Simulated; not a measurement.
Q: Ge (diamond, space group No. 227) is relaxed with plane-wave PAW r²SCAN+D4. What lattice parameters of the conventional cell result?

A: a = 5.654 Å.

Q: Is it a metal or does it have a gap at this level?

A: A gap of 0.46 eV, direct.

Measured, for comparison: gap (eV) 0.79 [indirect; static lattice; as given in Anna Miglio, Véronique Brousseau-Couture, Emile Godbout et al., npj Computational Materials (2020), arXiv:2011.12765] against 0.46; a (Å) 5.644 [static lattice; 0 K; as given in Daniel Mejia-Rodriguez, S. B. Trickey, Physical review. B. (2018), arXiv:1807.09216] against 5.654. The calculation is for a static lattice.

Space group Fd-3m (diamond). The r²SCAN+D4 relaxation started from a lower-symmetry cell and ended at the diamond structure; the values are for the symmetrised cell. The volume moved by -24 % from the start of the relaxation. Spin–orbit coupling is left out wherever it is not named.

Potentials: the earlier of the program's two PAW sets. The files were generated under PBE; for other functionals the program regenerates the frozen cores, and for LDA and PBEsol the local potential too.
